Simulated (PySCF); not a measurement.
# A workflow on CN (SMILES [C]#N)

We compute a geometry optimisation (UO3LYP/6-31G*), then the harmonic vibrations, then the energy (DF-CCSD(T)/ma-def2-SVP), then energy and one-electron properties (UMN15-L/cc-pVTZ) of CN. 

Program for the calculation: PySCF 2.14.0.

## (1) The system as given

CN has 2 atoms, charge 0, and is taken as a doublet. SMILES: `[C]#N`. All atoms were displaced at random from a relaxed shape. The run starts from this shape.

Bond lengths: C1–N2 1.222 Å.

## (2) A geometry optimisation at UO3LYP/6-31G(d) (density fitting with def2-universal-jkfit, spherical functions) (run 1)

The input, job.py:

```python
# [C]#N
from pyscf import gto, dft
from pyscf.geomopt.geometric_solver import kernel as optimise

molecule = gto.M(
    atom=[
    ('C', (0.438264, -0.225777, 0.277845)),
    ('N', (-0.625701, 0.187463, -0.158169)),
],
    spin=1,
    max_memory=1860,
    verbose=4,
    basis='6-31g*',
)

myscf = dft.UKS(molecule)
myscf.xc = 'o3lyp'
myscf = myscf.density_fit(auxbasis='def2-universal-jkfit')
myscf.max_cycle = 100
myscf = myscf.newton()
converged, mol_eq = optimise(myscf, maxsteps=100)
print('converged:', converged)
print(mol_eq.tostring())

myscf.reset(mol_eq)
molecule = mol_eq
myscf.kernel()
e_final = myscf.e_tot
print(f'total energy: {e_final:.8f} hartree')
```

Run with:

```
OMP_NUM_THREADS=1 python job.py
```

The program printed:

```text
PySCF version 2.14.0

[INPUT] num. atoms = 2
[INPUT] num. electrons = 13
[INPUT] charge = 0
[INPUT] spin (= nelec alpha-beta = 2S) = 1
[INPUT] symmetry False subgroup None
[INPUT] Mole.unit = angstrom
[INPUT] Symbol           X                Y                Z      unit          X                Y                Z       unit  Magmom
[INPUT]  1 C      0.438264000000  -0.225777000000   0.277845000000 AA    0.828198930256  -0.426656695226   0.525050955080 Bohr   0.0
[INPUT]  2 N     -0.625701000000   0.187463000000  -0.158169000000 AA   -1.182403525866   0.354253728489  -0.298896091396 Bohr   0.0

nuclear repulsion = 18.1901171801345
number of shells = 12
number of NR pGTOs = 54
number of NR cGTOs = 28
basis = 6-31g*
ecp = {}
Create scanner for <class 'pyscf.df.grad.uks.Gradients'>
Create scanner for <class 'pyscf.soscf.newton_ah.SecondOrderDFUKS'>

maxiter                   100
----------------------------------------------------------
Custom engine selected.
Bonds will be generated from interatomic distances less than 1.20 times sum of covalent radii
6 internal coordinates being used (instead of 6 Cartesians)
Internal coordinate system (atoms numbered from 1):
Distance 1-2
Translation-X 1-2
Translation-Y 1-2
Translation-Z 1-2
Rotation-A 1-2
Rotation-B 1-2
Rotation-C 1-2
> ===== Optimization Info: ====
> Job type: Energy minimization
> Maximum number of optimization cycles: 100
> Initial / maximum trust radius (Angstrom): 0.100 / 0.300
> Convergence Criteria:
> Will converge when all 5 criteria are reached:
>  |Delta-E| < 1.00e-06
>  RMS-Grad  < 3.00e-04
>  Max-Grad  < 4.50e-04
>  RMS-Disp  < 1.20e-03
>  Max-Disp  < 1.80e-03
> === End Optimization Info ===

Geometry optimization cycle 1
Cartesian coordinates (Angstrom)
 Atom        New coordinates             dX        dY        dZ
   C   0.438264  -0.225777   0.277845    0.000000  0.000000  0.000000
   N  -0.625701   0.187463  -0.158169    0.000000  0.000000  0.000000

WARN: Mole.unit (angstrom) is changed to Bohr

New geometry
   1 C      0.438264000000  -0.225777000000   0.277845000000 AA    0.828198930256  -0.426656695226   0.525050955080 Bohr
   2 N     -0.625701000000   0.187463000000  -0.158169000000 AA   -1.182403525866   0.354253728489  -0.298896091396 Bohr

******** <class 'pyscf.scf.hf.SecondOrderDFUKS_Scanner'> ********
method = SecondOrderDFUKS_Scanner
initial guess = minao
damping factor = 0
level_shift factor = 0
DIIS = <class 'pyscf.scf.diis.CDIIS'>
diis_start_cycle = 1
diis_space = 8
diis_damp = 0
SCF conv_tol = 1e-09
SCF conv_tol_grad = None
SCF max_cycles = 100
direct_scf = False
number electrons alpha = 7  beta = 6
XC library pyscf.dft.libxc version 7.0.0
    S. Lehtola, C. Steigemann, M. J.T. Oliveira, and M. A.L. Marques.,  SoftwareX 7, 1–5 (2018)
XC functionals = o3lyp
    W.-M. Hoe, A. J. Cohen, and N. C. Handy.,  Chem. Phys. Lett. 341, 319–328 (2001)
    A. J. Cohen and N. C. Handy.,  Mol. Phys. 99, 607 (2001)
radial grids:
    Treutler-Ahlrichs [JCP 102, 346 (1995); DOI:10.1063/1.469408] (M4) radial grids

becke partition: Becke, JCP 88, 2547 (1988); DOI:10.1063/1.454033
pruning grids: <function nwchem_prune>
grids dens level: 3
symmetrized grids: False
atomic radii adjust function: <function treutler_atomic_radii_adjust>
small_rho_cutoff = 0
******** <class 'pyscf.df.df_jk.DFUKS'> Newton solver flags ********
SCF tol = 1e-09
conv_tol_grad = None
max. SCF cycles = 100
direct_scf = False
max_cycle_inner = 12
max_stepsize = 0.05
ah_start_tol = 1e+09
ah_level_shift = 0
ah_conv_tol = 1e-12
ah_lindep = 1e-14
ah_start_cycle = 1
ah_max_cycle = 40
ah_grad_trust_region = 2.5
kf_interval = 4
kf_trust_region = 5
canonicalization = True
Set conv_tol_grad to 3.16228e-05
tot grids = 28024
******** <class 'pyscf.df.df.DF'> ********
auxbasis = def2-universal-jkfit
[... the frontier-level lines of each cycle are left out ...]


Initial guess E= -92.6468549289808  |g|= 0.250617
macro= 0  E= -92.6793736186445  delta_E= -0.0325187  |g|= 0.0212404  3 KF 10 JK
macro= 1  E= -92.6802838956193  delta_E= -0.000910277  |g|= 0.0160838  2 KF 6 JK
macro= 2  E= -92.6802948577681  delta_E= -1.09621e-05  |g|= 0.000179231  2 KF 8 JK
macro= 3  E= -92.6802948577683  delta_E= -1.7053e-13  |g|= 9.54169e-06  1 KF 2 JK
Canonicalize SCF orbitals
macro X = 4  E=-92.6802948577683  |g|= 9.54169e-06  total 9 KF 31 JK
converged SCF energy = -92.6802948577683  <S^2> = 0.75784875  2S+1 = 2.0078334

******** <class 'pyscf.grad.rhf.Gradients_Scanner'> for <class 'pyscf.scf.hf.SecondOrderDFUKS_Scanner'> ********
unit = Eh/Bohr
grid_response = False
--------------- SecondOrderDFUKS_Scanner gradients ---------------
         x                y                z
0 C     0.0721649442    -0.0280274402     0.0295741818
1 N    -0.0721920020     0.0280243314    -0.0295964525
----------------------------------------------
cycle 1: E = -92.6802948578  dE = -92.6803  norm(grad) = 0.117222
Step    0 : Gradient = 8.289e-02/8.290e-02 (rms/max) Energy = -92.6802948578
Hessian Eigenvalues: 5.00000e-02 5.00000e-02 5.00000e-02 ... 5.00000e-02 5.00000e-02 9.45719e-01

Geometry optimization cycle 2
Cartesian coordinates (Angstrom)
 Atom        New coordinates             dX        dY        dZ
   C   0.418349  -0.218077   0.269656   -0.019915  0.007700 -0.008189
   N  -0.605214   0.179829  -0.149509    0.020487 -0.007634  0.008660
New geometry
   1 C      0.418349387910  -0.218077189477   0.269656084758 AA    0.790565767530  -0.412106162126   0.509576148015 Bohr
   2 N     -0.605213652289   0.179828992526  -0.149508678675 AA   -1.143688049674   0.339827545130  -0.282530455942 Bohr

******** <class 'pyscf.scf.hf.SecondOrderDFUKS_Scanner'> ********
method = SecondOrderDFUKS_Scanner
initial guess = minao
damping factor = 0
level_shift factor = 0
DIIS = <class 'pyscf.scf.diis.CDIIS'>
diis_start_cycle = 1
diis_space = 8
diis_damp = 0
SCF conv_tol = 1e-09
SCF conv_tol_grad = None
SCF max_cycles = 100
direct_scf = False
number electrons alpha = 7  beta = 6
XC library pyscf.dft.libxc version 7.0.0
    S. Lehtola, C. Steigemann, M. J.T. Oliveira, and M. A.L. Marques.,  SoftwareX 7, 1–5 (2018)
XC functionals = o3lyp
    W.-M. Hoe, A. J. Cohen, and N. C. Handy.,  Chem. Phys. Lett. 341, 319–328 (2001)
    A. J. Cohen and N. C. Handy.,  Mol. Phys. 99, 607 (2001)
radial grids:
    Treutler-Ahlrichs [JCP 102, 346 (1995); DOI:10.1063/1.469408] (M4) radial grids

becke partition: Becke, JCP 88, 2547 (1988); DOI:10.1063/1.454033
pruning grids: <function nwchem_prune>
grids dens level: 3
symmetrized grids: False
atomic radii adjust function: <function treutler_atomic_radii_adjust>
small_rho_cutoff = 0
******** <class 'pyscf.df.df_jk.DFUKS'> Newton solver flags ********
SCF tol = 1e-09
conv_tol_grad = None
max. SCF cycles = 100
direct_scf = False
max_cycle_inner = 12
max_stepsize = 0.05
ah_start_tol = 1e+09
ah_level_shift = 0
ah_conv_tol = 1e-12
ah_lindep = 1e-14
ah_start_cycle = 1
ah_max_cycle = 40
ah_grad_trust_region = 2.5
kf_interval = 4
kf_trust_region = 5
canonicalization = True
Set conv_tol_grad to 3.16228e-05
tot grids = 28024
******** <class 'pyscf.df.df.DF'> ********
auxbasis = def2-universal-jkfit
Initial guess E= -92.6835337635005  |g|= 0.0281759
macro= 0  E= -92.6839867364434  delta_E= -0.000452973  |g|= 0.000128442  3 KF 11 JK
macro= 1  E= -92.6839867364432  delta_E= 1.98952e-13  |g|= 6.12881e-06  1 KF 2 JK
Canonicalize SCF orbitals
macro X = 2  E=-92.6839867364432  |g|= 6.12881e-06  total 5 KF 16 JK
converged SCF energy = -92.6839867364432  <S^2> = 0.75741314  2S+1 = 2.0073995

******** <class 'pyscf.grad.rhf.Gradients_Scanner'> for <class 'pyscf.scf.hf.SecondOrderDFUKS_Scanner'> ********
unit = Eh/Bohr
grid_response = False
--------------- SecondOrderDFUKS_Scanner gradients ---------------
         x                y                z
0 C    -0.0027203890     0.0010587184    -0.0011140921
1 N     0.0026986437    -0.0010613621     0.0010936073
----------------------------------------------
cycle 2: E = -92.6839867364  dE = -0.00369188  norm(grad) = 0.00440088
Step    1 : Displace = 2.319e-02/2.319e-02 (rms/max) Trust = 1.000e-01 (=) Grad = 3.112e-03/3.125e-03 (rms/max) E (change) = -92.6839867364 (-3.692e-03) Quality = 1.016
Hessian Eigenvalues: 4.99996e-02 5.00000e-02 5.00000e-02 ... 5.00000e-02 5.00000e-02 9.81228e-01

Geometry optimization cycle 3
Cartesian coordinates (Angstrom)
 Atom        New coordinates             dX        dY        dZ
   C   0.419298  -0.218473   0.270043    0.000948 -0.000396  0.000387
   N  -0.605718   0.180279  -0.149477   -0.000505  0.000450  0.000031
New geometry
   1 C      0.419297626120  -0.218473150587   0.270042618169 AA    0.792357678048  -0.412854420181   0.510306590299 Bohr
   2 N     -0.605718255743   0.180278889992  -0.149477294962 AA   -1.144641612003   0.340677728126  -0.282471149318 Bohr

******** <class 'pyscf.scf.hf.SecondOrderDFUKS_Scanner'> ********
method = SecondOrderDFUKS_Scanner
initial guess = minao
damping factor = 0
level_shift factor = 0
DIIS = <class 'pyscf.scf.diis.CDIIS'>
diis_start_cycle = 1
diis_space = 8
diis_damp = 0
SCF conv_tol = 1e-09
SCF conv_tol_grad = None
SCF max_cycles = 100
direct_scf = False
number electrons alpha = 7  beta = 6
XC library pyscf.dft.libxc version 7.0.0
    S. Lehtola, C. Steigemann, M. J.T. Oliveira, and M. A.L. Marques.,  SoftwareX 7, 1–5 (2018)
XC functionals = o3lyp
    W.-M. Hoe, A. J. Cohen, and N. C. Handy.,  Chem. Phys. Lett. 341, 319–328 (2001)
    A. J. Cohen and N. C. Handy.,  Mol. Phys. 99, 607 (2001)
radial grids:
    Treutler-Ahlrichs [JCP 102, 346 (1995); DOI:10.1063/1.469408] (M4) radial grids

becke partition: Becke, JCP 88, 2547 (1988); DOI:10.1063/1.454033
pruning grids: <function nwchem_prune>
grids dens level: 3
symmetrized grids: False
atomic radii adjust function: <function treutler_atomic_radii_adjust>
small_rho_cutoff = 0
******** <class 'pyscf.df.df_jk.DFUKS'> Newton solver flags ********
SCF tol = 1e-09
conv_tol_grad = None
max. SCF cycles = 100
direct_scf = False
max_cycle_inner = 12
max_stepsize = 0.05
ah_start_tol = 1e+09
ah_level_shift = 0
ah_conv_tol = 1e-12
ah_lindep = 1e-14
ah_start_cycle = 1
ah_max_cycle = 40
ah_grad_trust_region = 2.5
kf_interval = 4
kf_trust_region = 5
canonicalization = True
Set conv_tol_grad to 3.16228e-05
tot grids = 28024
******** <class 'pyscf.df.df.DF'> ********
auxbasis = def2-universal-jkfit
Initial guess E= -92.6839903787759  |g|= 0.00101815
macro= 0  E= -92.6839909734024  delta_E= -5.94627e-07  |g|= 7.10277e-05  2 KF 8 JK
macro= 1  E= -92.6839909734025  delta_E= -1.13687e-13  |g|= 4.53969e-06  1 KF 2 JK
Canonicalize SCF orbitals
macro X = 2  E=-92.6839909734025  |g|= 4.53969e-06  total 4 KF 13 JK
converged SCF energy = -92.6839909734025  <S^2> = 0.75742982  2S+1 = 2.0074161

******** <class 'pyscf.grad.rhf.Gradients_Scanner'> for <class 'pyscf.scf.hf.SecondOrderDFUKS_Scanner'> ********
unit = Eh/Bohr
grid_response = False
--------------- SecondOrderDFUKS_Scanner gradients ---------------
         x                y                z
0 C     0.0004193190    -0.0001622027     0.0001713753
1 N    -0.0004416273     0.0001599400    -0.0001918396
----------------------------------------------
cycle 3: E = -92.6839909734  dE = -4.23696e-06  norm(grad) = 0.000699232
Step    2 : Displace = 8.391e-04/8.391e-04 (rms/max) Trust = 1.414e-01 (+) Grad = 4.944e-04/5.074e-04 (rms/max) E (change) = -92.6839909734 (-4.237e-06) Quality = 0.857
Hessian Eigenvalues: 4.97747e-02 5.00000e-02 5.00000e-02 ... 5.00000e-02 5.00000e-02 1.13943e+00

Geometry optimization cycle 4
Cartesian coordinates (Angstrom)
 Atom        New coordinates             dX        dY        dZ
   C   0.419401  -0.218534   0.270087    0.000103 -0.000061  0.000044
   N  -0.605410   0.180381  -0.149144    0.000308  0.000102  0.000334
New geometry
   1 C      0.419401078967  -0.218533655524   0.270086710034 AA    0.792553175595  -0.412968757940   0.510389911850 Bohr
   2 N     -0.605409865946   0.180381236581  -0.149143504177 AA   -1.144058839747   0.340871135148  -0.281840376152 Bohr

******** <class 'pyscf.scf.hf.SecondOrderDFUKS_Scanner'> ********
method = SecondOrderDFUKS_Scanner
initial guess = minao
damping factor = 0
level_shift factor = 0
DIIS = <class 'pyscf.scf.diis.CDIIS'>
diis_start_cycle = 1
diis_space = 8
diis_damp = 0
SCF conv_tol = 1e-09
SCF conv_tol_grad = None
SCF max_cycles = 100
direct_scf = False
number electrons alpha = 7  beta = 6
XC library pyscf.dft.libxc version 7.0.0
    S. Lehtola, C. Steigemann, M. J.T. Oliveira, and M. A.L. Marques.,  SoftwareX 7, 1–5 (2018)
XC functionals = o3lyp
    W.-M. Hoe, A. J. Cohen, and N. C. Handy.,  Chem. Phys. Lett. 341, 319–328 (2001)
    A. J. Cohen and N. C. Handy.,  Mol. Phys. 99, 607 (2001)
radial grids:
    Treutler-Ahlrichs [JCP 102, 346 (1995); DOI:10.1063/1.469408] (M4) radial grids

becke partition: Becke, JCP 88, 2547 (1988); DOI:10.1063/1.454033
pruning grids: <function nwchem_prune>
grids dens level: 3
symmetrized grids: False
atomic radii adjust function: <function treutler_atomic_radii_adjust>
small_rho_cutoff = 0
******** <class 'pyscf.df.df_jk.DFUKS'> Newton solver flags ********
SCF tol = 1e-09
conv_tol_grad = None
max. SCF cycles = 100
direct_scf = False
max_cycle_inner = 12
max_stepsize = 0.05
ah_start_tol = 1e+09
ah_level_shift = 0
ah_conv_tol = 1e-12
ah_lindep = 1e-14
ah_start_cycle = 1
ah_max_cycle = 40
ah_grad_trust_region = 2.5
kf_interval = 4
kf_trust_region = 5
canonicalization = True
Set conv_tol_grad to 3.16228e-05
tot grids = 28024
******** <class 'pyscf.df.df.DF'> ********
auxbasis = def2-universal-jkfit
Initial guess E= -92.6839910553543  |g|= 0.000139677
macro= 0  E= -92.6839910669624  delta_E= -1.16081e-08  |g|= 0.000139677  1 KF 4 JK
macro= 1  E= -92.6839910669624  delta_E= -2.84217e-14  |g|= 1.07335e-05  1 KF 2 JK
Canonicalize SCF orbitals
macro X = 2  E=-92.6839910669624  |g|= 1.07335e-05  total 3 KF 9 JK
converged SCF energy = -92.6839910669624  <S^2> = 0.75742436  2S+1 = 2.0074106

******** <class 'pyscf.grad.rhf.Gradients_Scanner'> for <class 'pyscf.scf.hf.SecondOrderDFUKS_Scanner'> ********
unit = Eh/Bohr
grid_response = False
--------------- SecondOrderDFUKS_Scanner gradients ---------------
         x                y                z
0 C    -0.0000031048     0.0000017646    -0.0000018285
1 N    -0.0000191872    -0.0000037708    -0.0000184052
----------------------------------------------
cycle 4: E = -92.683991067  dE = -9.35599e-08  norm(grad) = 2.71517e-05
Step    3 : Displace = 1.132e-04/1.132e-04 (rms/max) Trust = 2.000e-01 (+) Grad = 1.920e-05/2.685e-05 (rms/max) E (change) = -92.6839910670 (-9.356e-08) Quality = 0.804
Hessian Eigenvalues: 4.97747e-02 5.00000e-02 5.00000e-02 ... 5.00000e-02 5.00000e-02 1.13943e+00
Converged! =D

converged: True
C           0.41940108       -0.21853366        0.27008671
N          -0.60540987        0.18038124       -0.14914350

******** <class 'pyscf.soscf.newton_ah.SecondOrderDFUKS'> ********
method = SecondOrderDFUKS
initial guess = minao
damping factor = 0
level_shift factor = 0
DIIS = <class 'pyscf.scf.diis.CDIIS'>
diis_start_cycle = 1
diis_space = 8
diis_damp = 0
SCF conv_tol = 1e-09
SCF conv_tol_grad = None
SCF max_cycles = 100
direct_scf = False
number electrons alpha = 7  beta = 6
XC library pyscf.dft.libxc version 7.0.0
    S. Lehtola, C. Steigemann, M. J.T. Oliveira, and M. A.L. Marques.,  SoftwareX 7, 1–5 (2018)
XC functionals = o3lyp
    W.-M. Hoe, A. J. Cohen, and N. C. Handy.,  Chem. Phys. Lett. 341, 319–328 (2001)
    A. J. Cohen and N. C. Handy.,  Mol. Phys. 99, 607 (2001)
radial grids:
    Treutler-Ahlrichs [JCP 102, 346 (1995); DOI:10.1063/1.469408] (M4) radial grids

becke partition: Becke, JCP 88, 2547 (1988); DOI:10.1063/1.454033
pruning grids: <function nwchem_prune>
grids dens level: 3
symmetrized grids: False
atomic radii adjust function: <function treutler_atomic_radii_adjust>
small_rho_cutoff = 0
******** <class 'pyscf.df.df_jk.DFUKS'> Newton solver flags ********
SCF tol = 1e-09
conv_tol_grad = None
max. SCF cycles = 100
direct_scf = False
max_cycle_inner = 12
max_stepsize = 0.05
ah_start_tol = 1e+09
ah_level_shift = 0
ah_conv_tol = 1e-12
ah_lindep = 1e-14
ah_start_cycle = 1
ah_max_cycle = 40
ah_grad_trust_region = 2.5
kf_interval = 4
kf_trust_region = 5
canonicalization = True
Set conv_tol_grad to 3.16228e-05
tot grids = 28024
******** <class 'pyscf.df.df.DF'> ********
auxbasis = def2-universal-jkfit

Initial guess E= -92.649266768114  |g|= 0.259875
macro= 0  E= -92.6809870843662  delta_E= -0.0317203  |g|= 0.0225415  3 KF 12 JK
macro= 1  E= -92.6835807034061  delta_E= -0.00259362  |g|= 0.0244267  2 KF 5 JK
macro= 2  E= -92.6839910670708  delta_E= -0.000410364  |g|= 6.37098e-05  3 KF 11 JK
macro= 3  E= -92.683991067071  delta_E= -1.13687e-13  |g|= 5.91385e-06  1 KF 2 JK
Canonicalize SCF orbitals
macro X = 4  E=-92.683991067071  |g|= 5.91385e-06  total 10 KF 35 JK
converged SCF energy = -92.683991067071  <S^2> = 0.75742686  2S+1 = 2.0074131
total energy: -92.68399107 hartree
```

It took 6.6 s on 1 thread of Arm Neoverse V2, shared host; peak memory 0.23 GiB.

The path in brief:

| step | energy from the first frame kept (eV) | largest force (eV/Å) |
| --- | --- | --- |
| 0 | 0.0000 | 4.2631 |
| 1 | -0.1005 | 0.1607 |
| 2 | -0.1006 | 0.0261 |
| 3 | -0.1006 | 0.0014 |

After the run. Bond lengths: C1–N2 1.177 Å.

(Part 1 of 2 ends here.)
